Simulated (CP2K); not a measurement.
# HNO (SMILES N=O) at PM6

Aim: the vertical electron affinity of HNO at PM6, from 2 runs. 

The results are computed with CP2K 2026.2.

**The experiment to reproduce.**

NIST CCCBDB quotes, for the gas: dipole moment 1.67 D.

The runs below are set against these values where they give the same quantity.

### 1 Starting point

HNO has 3 atoms, charge 0, and is taken as a singlet. SMILES: `N=O`. The shape is that of a PBE0-D4/def2-TZVP optimisation.

Bond lengths: N1–O2 1.190 Å, N1–H3 1.063 Å. Angles: O2–N1–H3 108.9°.

### 2 A single-point energy at PM6

File molecule.xyz:

```xyz
3

N     -0.283700     0.312790    -0.117160
O      0.755300     0.397200     0.456500
H     -0.471600    -0.709980    -0.339350
```

File qs.inp:

```
&GLOBAL
   PROJECT_NAME qs
   RUN_TYPE ENERGY
   PRINT_LEVEL MEDIUM
&END
&FORCE_EVAL
   METHOD QUICKSTEP
   &DFT
      &QS
         METHOD PM6
         EPS_DEFAULT 1.0E-10
         &SE
            &COULOMB
               CUTOFF [angstrom] 50
               RC_RANGE [angstrom] 0
            &END
            &EXCHANGE
               CUTOFF [angstrom] 50
               RC_RANGE [angstrom] 0
            &END
         &END
      &END
      &POISSON
         PERIODIC NONE
         POISSON_SOLVER ANALYTIC
      &END
      &SCF
         SCF_GUESS ATOMIC
         EPS_SCF 1.0E-06
         MAX_SCF 100
         ADDED_MOS 2
         &DIAGONALIZATION
            ALGORITHM STANDARD
         &END
         &MIXING
            METHOD DIRECT_P_MIXING
            ALPHA 0.4
         &END
      &END
      &PRINT
         &MOMENTS
            PERIODIC F
            REFERENCE COM
            MAX_MOMENT 1
         &END
         &MO ON
            ENERGIES T
            OCCUPATION_NUMBERS T
            NDIGITS 6
            &EACH
               QS_SCF 0
            &END
            ADD_LAST NUMERIC
         &END
         &HIRSHFELD OFF
         &END
      &END
   &END
   &SUBSYS
      &CELL
         ABC 13.2 13.1 12.8
         PERIODIC NONE
      &END
      &TOPOLOGY
         COORD_FILE_NAME molecule.xyz
         COORD_FILE_FORMAT XYZ
         &CENTER_COORDINATES
         &END
      &END
   &END
&END
```

Run with:

```
OMP_NUM_THREADS=1 cp2k.psmp -i qs.inp > qs.out 2>&1
```

What it wrote (excerpt; [...] marks lines left out):

```text
CP2K| version string:                                       CP2K version 2026.2
[...]
 GLOBAL| Method name                                                        CP2K
[...]
 GLOBAL| Run type                                                         ENERGY
[...]
                             - Atoms:                                          3
[...]
                             - Spherical basis functions:                      9
[...]
 Number of electrons:                                                         12
[...]
     1 P_Mix/Diag. 0.40E+00    0.0     0.89087115       -15.2448776330 -1.52E+01
[...]
    16 DIIS/Diag.  0.77E-07    0.0     0.00000012       -17.7046433396 -2.09E-12
  *** SCF run converged in    16 steps ***
  Core-core repulsion energy [eV]:                            360.87687430057525
  Core Hamiltonian energy [eV]:                              -786.12260814454180
  Two-electron integral energy [eV]:                         -113.04422422620746
  Electronic energy [eV]:                                    -842.64472025764553
  Total energy [eV]:                                         -481.76784595707028
  Atomic reference energy [eV]:                               483.06784275065206
  Heat of formation [kcal/mol]:                                29.97864061491034
[...]
 SE_DIPOLE| Moment [Debye]          0.54327840       1.66181726       0.49013815
 SE_DIPOLE| Derivative [a.u.]       0.00000000       0.00000000       0.00000000
 ENERGY| Total FORCE_EVAL ( QS ) energy [hartree]            -17.704643339592351
[...]
```

Wall time 0.22 s (1 thread of Arm Neoverse V2, shared host).

### 3 The doublet anion, same level

molecule.xyz is that of step 2.

File molecule.inp:

```
&FORCE_EVAL
  METHOD QUICKSTEP
  &DFT
    CHARGE -1
    MULTIPLICITY 2
    SPIN_POLARIZED T
    &QS
      METHOD PM6
      EPS_DEFAULT 1.0E-10
      &SE
        &COULOMB
          CUTOFF [angstrom] 50
          RC_RANGE [angstrom] 0
        &END COULOMB
        &EXCHANGE
          CUTOFF [angstrom] 50
          RC_RANGE [angstrom] 0
        &END EXCHANGE
      &END SE
    &END QS
    &POISSON
      PERIODIC NONE
      POISSON_SOLVER ANALYTIC
    &END POISSON
    &SCF
      SCF_GUESS ATOMIC
      EPS_SCF 1.0E-06
      MAX_SCF 100
      ADDED_MOS 2
      &DIAGONALIZATION
        ALGORITHM STANDARD
      &END DIAGONALIZATION
      &MIXING
        METHOD DIRECT_P_MIXING
        ALPHA 0.4
      &END MIXING
    &END SCF
    &PRINT
      &MOMENTS
        PERIODIC F
        REFERENCE COM
        MAX_MOMENT 1
      &END MOMENTS
      &MO ON
        ENERGIES T
        OCCUPATION_NUMBERS T
        NDIGITS 6
        &EACH
          QS_SCF 0
        &END EACH
        ADD_LAST NUMERIC
      &END MO
      &HIRSHFELD OFF
      &END HIRSHFELD
    &END PRINT
  &END DFT
  &SUBSYS
    &CELL
      ABC [angstrom] 13.2 13.1 12.8
      PERIODIC NONE
    &END CELL
    &TOPOLOGY
      COORD_FILE_NAME molecule.xyz
      COORD_FILE_FORMAT XYZ
      &CENTER_COORDINATES
      &END CENTER_COORDINATES
    &END TOPOLOGY
  &END SUBSYS
&END FORCE_EVAL

&GLOBAL
  PROJECT molecule
  RUN_TYPE ENERGY
  PRINT_LEVEL MEDIUM
&END GLOBAL
```

Run with:

```
OMP_NUM_THREADS=1 cp2k.psmp -i molecule.inp > molecule.out 2>&1
```

What it wrote (excerpt; [...] marks lines left out):

```text
CP2K| version string:                                       CP2K version 2026.2
[...]
 GLOBAL| Method name                                                        CP2K
[...]
 GLOBAL| Run type                                                         ENERGY
[...]
                             - Atoms:                                          3
[...]
                             - Spherical basis functions:                      9
[...]
 Number of electrons:                                                          7
[...]
     1 P_Mix/Diag. 0.40E+00    0.0     0.45330837       -15.5329012603 -1.55E+01
[...]
    18 DIIS/Diag.  0.19E-06    0.0     0.00000052       -17.7480550694 -8.02E-12
  *** SCF run converged in    18 steps ***
  Core-core repulsion energy [eV]:                            360.87687430057525
  Core Hamiltonian energy [eV]:                              -838.50883330701174
  Two-electron integral energy [eV]:                          -10.63436038688433
  Electronic energy [eV]:                                    -843.82601350045388
  Total energy [eV]:                                         -482.94913919987869
  Atomic reference energy [eV]:                               483.06784275065206
  Heat of formation [kcal/mol]:                                 2.73736912730596
[...]
 SE_DIPOLE| Moment [Debye]          0.19015609       1.38371279       0.26584764
 SE_DIPOLE| Derivative [a.u.]       0.00000000       0.00000000       0.00000000
 ENERGY| Total FORCE_EVAL ( QS ) energy [hartree]            -17.748055069368228
[...]
```

Run time: 0.24 s. Hardware: 1 thread of Arm Neoverse V2, shared host.

### 4 Outcome

Level: PM6.

```
                                         quantity          value
                        singlet HNO: total energy   -17.70464 Eh
                       singlet HNO: dipole moment         1.82 D
                         singlet HNO: HOMO energy       -9.66 eV
                         singlet HNO: LUMO energy       -1.06 eV
                       singlet HNO: HOMO–LUMO gap        8.61 eV
                   singlet HNO: heat of formation  30.0 kcal/mol
                      doublet anion: total energy   -17.74806 Eh
doublet anion: HOMO energy (highest over α and β)       -1.00 eV
 doublet anion: LUMO energy (lowest over α and β)        9.28 eV
                 doublet anion: heat of formation   2.7 kcal/mol
vertical electron affinity (to the doublet anion)       1.181 eV
```

At fixed nuclei the extra electron is bound by 1.18 eV (114 kJ/mol). A minimal valence basis can't be trusted even for the sign of an electron affinity. Experiment gives 1.67 D for the dipole moment (NIST CCCBDB), so the computed value is 0.15 D (9 %) too high.
